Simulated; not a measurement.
A calculation on skutterudite CoSb3 returned lattice constant a 8.915 Å, formation enthalpy -0.246 eV/atom.

For reference: lattice constant a 9.037 Å (measured, room temperature, not corrected to a static lattice; as tabulated in Alexeev et al. (2016), arXiv:1601.07731); formation enthalpy -0.17 eV/atom (measured, 298 K, not corrected to a static lattice; as tabulated in Zhang et al. (2018), doi:10.1038/s41524-018-0065-z).

Which level of theory produced these numbers?
A. PBEsol
B. PBE0
C. PBE
D. LDA

D, LDA

The others give: PBE 9.117 Å, -0.178 eV/atom; PBEsol 8.985 Å, -0.223 eV/atom; PBE0 9.001 Å (no formation enthalpy, for want of a sound cobalt reference).

Unless a cell is named, each level is at its own relaxed cell (LDA 22.14, PBE 23.68, PBE0 22.79, PBEsol 22.67 Å³/atom).

The crystal itself was run without spin with PBE, PBEsol, PBE0, LDA.

Caveats: an element that serves as reference relaxed to a cell well above its measured volume (PBE). The program's density-functional and Hartree–Fock values are scalar-relativistic unless marked +SOC, with PAW data made under PBE.
